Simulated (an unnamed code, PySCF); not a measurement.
A calculation on rock-salt MgO returned lattice constant a 4.202 Å, bulk modulus 167 GPa, cohesive energy 4.92 eV/atom.

For reference: lattice constant a 4.189 Å (measured, static lattice: zero-point anharmonic expansion removed; as tabulated in Mejia-Rodriguez and Trickey (2018), arXiv:1807.09216); bulk modulus 170 GPa (measured, 0 K value with the zero-point phonon effect removed; as tabulated in Mejia-Rodriguez and Trickey (2018), arXiv:1807.09216); cohesive energy 5.2 eV/atom (measured, static lattice: zero-point vibration energy added, our sources range from 5.19 to 5.27; as tabulated in Mejia-Rodriguez and Trickey (2018), arXiv:1807.09216).

### Question
Which level of theory produced these numbers?
(A) LDA (unnamed code)
(B) PBE0 (unnamed code)
(C) r²SCAN (unnamed code)
(D) CCSD(T) (PySCF)

### Answer
B, PBE0 (unnamed code)

The others give: CCSD(T) 4.236 Å, 156 GPa, 5.24 eV/atom; LDA 4.160 Å, 172 GPa, 5.84 eV/atom; r²SCAN 4.204 Å, 167 GPa, 5.25 eV/atom.

Unless a cell is named, each level is at its own relaxed cell (CCSD(T) 9.50, LDA 9.00, PBE0 9.28, r²SCAN 9.29 Å³/atom).

The unnamed code's density-functional and Hartree–Fock values are scalar-relativistic unless marked +SOC, with PAW data made under PBE.
